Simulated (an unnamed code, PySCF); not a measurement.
For zinc-blende BAs, HSE06 in the unnamed code (plane waves, PAW) gives:

* **lattice constant a**: 4.772 Å
* **bulk modulus B0**: 146 GPa
* **cohesive energy**: 4.60 eV/atom

Problem. What does CCSD in PySCF (GTH pseudopotentials, Gaussian basis) give for the same quantities?

Solution. 
- lattice constant a: 4.759 Å (shrinks by 0.3 %)
- bulk modulus: 146 GPa (hardly moves)
- cohesive energy: 4.32 eV/atom (drops by 0.28 eV/atom)

For comparison: lattice constant a 4.777 Å (measured, room temperature, not corrected to a static lattice; as tabulated in Lucero et al. (2012), arXiv:1111.4515); bulk modulus 142 GPa (measured, temperature not stated, no zero-point or thermal correction; as tabulated in PMC11618452 (zinc blende boron arsenide), quoting Tian et al.).

Changes are worked out from the printed values.

Unless a cell is named, each level is at its own relaxed cell (HSE06 13.58, CCSD 13.47 Å³/atom).

The unnamed code's density-functional and Hartree–Fock values are scalar-relativistic unless marked +SOC, with PAW data made under PBE.

The unnamed code is an electronic-structure program.
